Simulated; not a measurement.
**BeBH (singlet): correlated methods under varied settings at angle Be2–B1–H3 = 119.4°**

Aim: run BeBH (singlet) at one geometry under a spread of methods and options, and see what each costs and gives.

Method: the settings change from run to run; program: unnamed code, Gaussian basis.

12 further runs of the same task are left out: 9 that didn't finish, 3 set aside as unsound or not needed.

**1. What is computed**

The geometry derives from a PBE0/def2-TZVP stationary point (not a proven minimum). One angle is set to the value named; bond lengths are kept.

3 atoms, charge 0, spin multiplicity 1.

Atoms are counted from 1 here; the program's logs count them from 0.

Bond lengths: B1–Be2 1.916 Å, B1–H3 1.211 Å. Angles: Be2–B1–H3 119.4°.

As a file:

```csv
atom,x (Å),y (Å),z (Å)
B1,0.0000,-0.1681,0.7842
Be2,0.0000,0.1135,-1.1114
H3,0.0000,0.7885,1.5268
```

**2. CASCI(4,5)/6-31G**

in.yaml

```yaml
crystal:
  periodic: [false, false, false]
  atoms:
    - {symbol: B, position_ang: [0.000000, -0.168110, 0.784165]}
    - {symbol: Be, position_ang: [0.000000, 0.113478, -1.111448]}
    - {symbol: H, position_ang: [0.000000, 0.788488, 1.526840]}
basis:
  gaussian: {orbitals: 6-31G}
correlation: {active_space: {window: {electrons: 4, orbitals: 5}, fixed_orbitals: true, states: [{multiplicity: 1, weights: [1, 1, 1, 1]}], root: 0}}
accuracy: high
output: {forces: true}
```

Launch:

```sh
$ dft run in.yaml --threads 1 --pin off --events-out ev --progress --plain --max-ram 2393MiB
```

The program printed:

```text
Functional definition: HF
  name "HF"
  cite "Fock, Z. Phys. 61, 126 (1930) doi:10.1007/BF01340294"
  parent pbe
  exchange = exact_x
  correlation = 0
478 factors; integrals over basis functions are off by at most 3.2e-9 eV
mean field evaluation 1: about -1079.2026 eV, gradient 7.7e0 eV
mean field evaluation 2: about -1079.2012 eV, gradient 7.7e0 eV
mean field evaluation 4: about -1079.7274 eV, gradient 9.7e-1 eV
mean field evaluation 8: about -1079.7449 eV, gradient 2.7e-4 eV
mean field evaluation 16: about -1069.2816 eV, gradient 1.1e1 eV
mean field evaluation 32: about -1079.7643 eV, gradient 2.8e-2 eV
mean field -1079.74494949 eV, -39.6798950165 hartree, gradient 2.0e-8 eV, S^2 0.000000; 3 other end points of the search recorded, 0 dependent functions left out
reference -1079.74494949 eV, -39.6798950165 hartree; 5, 5 occupied and 15, 15 virtual orbitals, 478 factors
state -1081.25848496 eV, -39.7355164189 hartree
state -1079.32250950 eV, -39.6643706331 hartree
state -1079.20286502 eV, -39.6599737796 hartree
state -1078.09210041 eV, -39.6191539330 hartree
the calculation of the forces begins
Total energy: -1081.25848496 eV, -39.7355164189 hartree
Atom 0 at     0.000000    -0.168110     0.784165 Å, force     0.000000     0.562690     0.145162 eV/Å
Atom 1 at     0.000000     0.113478    -1.111448 Å, force    -0.000000    -0.109737    -0.015529 eV/Å
Atom 2 at     0.000000     0.788488     1.526840 Å, force     0.000000    -0.452954    -0.129633 eV/Å
Dipole moment:     0.000000    -0.019505    -0.139434 e Å
```

It took 0.3 s on 1 thread of Arm Neoverse V1, shared host.

From the report: 52 determinants; active occupations (of the averaged states) 1.92, 0.96, 0.53, 0.51, 0.08.

**3. MP2 on RHF/def2-mTZVP**

in.yaml

```yaml
crystal:
  periodic: [false, false, false]
  atoms:
    - {symbol: B, position_ang: [0.000000, -0.168110, 0.784165]}
    - {symbol: Be, position_ang: [0.000000, 0.113478, -1.111448]}
    - {symbol: H, position_ang: [0.000000, 0.788488, 1.526840]}
basis:
  gaussian: {orbitals: def2-mTZVP}
magnetization: {spin_polarized: false}
correlation: {method: mp2, electrons: valence}
scf: {lower_state_search: off}
```

Launched as before.

The program printed (excerpt; [...] marks lines left out):

```text
Functional definition: HF
  name "HF"
  cite "Fock, Z. Phys. 61, 126 (1930) doi:10.1007/BF01340294"
  parent pbe
[...]
356 factors; integrals over basis functions are off by at most 1.1e-3 eV
[...]
mean field -1080.31742916 eV, -39.7009332562 hartree, gradient 2.3e-6 eV, S^2 0.000000; 0 other end points of the search recorded, 0 dependent functions left out
1 core orbitals not correlated: weight in the atoms' cores, before any rotation towards them, 1.000 or more for the frozen orbitals, at most 0.000 for the correlated occupied ones
reference -1080.31742916 eV, -39.7009332562 hartree; 4, 4 occupied and 28, 28 virtual orbitals, 356 factors
second order -3.04919691 eV of doubles, -0.00000000 eV of singles
Total energy: -1083.36662607 eV, -39.8129891758 hartree
Checks for a lower state left out: stability, starts, cluster_reference, orbital_swaps, neighbouring_geometries, increment
```

Wall time 0.15 s (1 thread of Arm Neoverse V1, shared host).

**4. BCCD/6-31G**

Changes to in.yaml since step 3:

```diff
@@ -7,5 +7,6 @@
 basis:
-  gaussian: {orbitals: def2-mTZVP}
+  gaussian: {orbitals: 6-31G}
 magnetization: {spin_polarized: false}
-correlation: {method: mp2, electrons: valence}
-scf: {lower_state_search: off}
+hamiltonian: {xc: {name: PBE0}}
+correlation: {method: bccd, electrons: outside_noble_gas}
+scf: {omitted_lower_state_checks: [cluster_reference]}
```

Launched as before.

The program printed (excerpt; [...] marks lines left out):

```text
Functional definition: PBE0
  name "PBE0"
  cite "Adamo & Barone, J. Chem. Phys. 110, 6158 (1999) doi:10.1063/1.478522"
  cite "Perdew, Burke & Ernzerhof, Phys. Rev. Lett. 77, 3865 (1996) doi:10.1103/PhysRevLett.77.3865"
  parent pbe
[...]
283 factors; integrals over basis functions are off by at most 2.6e-4 eV
[...]
mean field -1085.96395066 eV, -39.9084390940 hartree, gradient 9.8e-6 eV, S^2 0.000000; 0 other end points of the search recorded, 0 dependent functions left out; unrestricted orbitals would lower it
2 core orbitals not correlated: weight in the atoms' cores, before any rotation towards them, 1.000 or more for the frozen orbitals, at most 0.000 for the correlated occupied ones
reference -1079.57365996 eV, -39.6736002422 hartree; 3, 3 occupied and 15, 15 virtual orbitals, 283 factors
second order -2.47596163 eV of doubles, -0.10050500 eV of singles
cycle   1  -3.02508115 eV  change   -4.5e-1 eV  update   1.1e-1
[...]
cycle  14  -3.51159551 eV  change    3.2e-6 eV  update   4.0e-6
Total energy: -1083.08525547 eV, -39.8026489970 hartree
Checks for a lower state left out: cluster_reference
```

Run time: 0.48 s. Hardware: 1 thread of Arm Neoverse V1, shared host.

From the report: correlation -3.5116 eV; largest double amplitude 0.42.

**5. BCCD on RHF/6-31G**

Changes to in.yaml since step 4:

```diff
@@ -9,4 +9,4 @@
 magnetization: {spin_polarized: false}
-hamiltonian: {xc: {name: PBE0}}
-correlation: {method: bccd, electrons: outside_noble_gas}
-scf: {omitted_lower_state_checks: [cluster_reference]}
+correlation: {method: bccd, electrons: outside_noble_gas, diis_vectors: 4}
+accuracy: high
+scf: {lower_state_search: off}
```

Same command.

The program printed (excerpt; [...] marks lines left out):

```text
Functional definition: HF
  name "HF"
  cite "Fock, Z. Phys. 61, 126 (1930) doi:10.1007/BF01340294"
  parent pbe
[...]
478 factors; integrals over basis functions are off by at most 3.2e-9 eV
[...]
mean field -1079.74494949 eV, -39.6798950165 hartree, gradient 2.0e-8 eV, S^2 0.000000; 0 other end points of the search recorded, 0 dependent functions left out
2 core orbitals not correlated: weight in the atoms' cores, before any rotation towards them, 1.000 or more for the frozen orbitals, at most 0.000 for the correlated occupied ones
reference -1079.74494949 eV, -39.6798950165 hartree; 3, 3 occupied and 15, 15 virtual orbitals, 478 factors
second order -2.22992355 eV of doubles, -0.00000000 eV of singles
cycle   1  -2.83073176 eV  change   -6.0e-1 eV  update   1.2e-1
[...]
cycle  35  -3.36387529 eV  change   4.9e-11 eV  update  4.4e-10
Total energy: -1083.10882478 eV, -39.8035151533 hartree
Checks for a lower state left out: stability, starts, cluster_reference, orbital_swaps, neighbouring_geometries, increment
```

It took 0.3 s on 1 thread of Arm Neoverse V1, shared host.

From the report: correlation -3.3639 eV; largest double amplitude 0.41.

**6. NEVPT2(2,3)/def2-SVPD**

in.yaml

```yaml
crystal:
  periodic: [false, false, false]
  atoms:
    - {symbol: B, position_ang: [0.000000, -0.168110, 0.784165]}
    - {symbol: Be, position_ang: [0.000000, 0.113478, -1.111448]}
    - {symbol: H, position_ang: [0.000000, 0.788488, 1.526840]}
basis:
  gaussian: {orbitals: def2-SVPD}
correlation: {method: sc_nevpt2, electrons: outside_noble_gas, active_space: {window: {electrons: 2, orbitals: 3}}}
```

Same command.

The program printed:

```text
Functional definition: HF
  name "HF"
  cite "Fock, Z. Phys. 61, 126 (1930) doi:10.1007/BF01340294"
  parent pbe
  exchange = exact_x
  correlation = 0
434 factors; integrals over basis functions are off by at most 9.0e-4 eV
mean field evaluation 1: about -1078.5014 eV, gradient 8.5e0 eV
mean field evaluation 2: about -1078.5159 eV, gradient 8.6e0 eV
mean field evaluation 4: about -1079.1540 eV, gradient 1.3e0 eV
mean field evaluation 8: about -1079.1833 eV, gradient 5.7e-2 eV
mean field evaluation 16: about -1077.2959 eV, gradient 1.5e0 eV
mean field -1079.18340383 eV, -39.6592585941 hartree, gradient 3.0e-6 eV, S^2 0.000000; 2 other end points of the search recorded, 0 dependent functions left out; unrestricted orbitals would lower it
reference -1079.18340383 eV, -39.6592585941 hartree; 5, 5 occupied and 35, 35 virtual orbitals, 434 factors
state -1080.81785086 eV, -39.7193234146 hartree
state -1080.81785086 eV, -39.7193234146 hartree; corrected -1082.86682715 eV, -39.7946219042 hartree
Total energy: -1082.86682715 eV, -39.7946219042 hartree
```

It took 0.57 s on 1 thread of Arm Neoverse V1, shared host.

From the report: 9 determinants; active occupations 1.47, 0.52, 0.01.

**7. All runs side by side**

Where basis and cores are those of an earlier FCI/6-31G run (-1083.3321 eV), and the state is the same kind, the miss against it is given.

```csv
level,correlated,functions,energy (eV),from FCI (meV),time
"CASCI(4,5)/6-31G (lowest root of an average)",,20,-1081.2585,,0.3 s
MP2 on RHF/def2-mTZVP,valence,33,-1083.3666,,0.15 s
BCCD/6-31G (on PBE0 orbitals),outside noble gas,20,-1083.0853,246.9,0.48 s
BCCD on RHF/6-31G,outside noble gas,20,-1083.1088,223.3,0.3 s
"NEVPT2(2,3)/def2-SVPD",outside noble gas,40,-1082.8668,,0.57 s
```

**8. Summary of results**

| quantity | value |
| --- | --- |
| runs | 5 |
| quickest | MP2 on RHF/def2-mTZVP, 0.15 s |
| slowest | NEVPT2(2,3)/def2-SVPD, 0.57 s |

**Reading.** Total energies in different bases, with other cores or another treatment of relativity can't be set against each other. NEVPT2(2,3)/def2-SVPD took 4 times as long as MP2 on RHF/def2-mTZVP; the jobs differ in more than the method. Among the correlated runs with a miss given, it spans +223 to +247 meV. Cores frozen from Kohn-Sham orbitals shift the total energy.
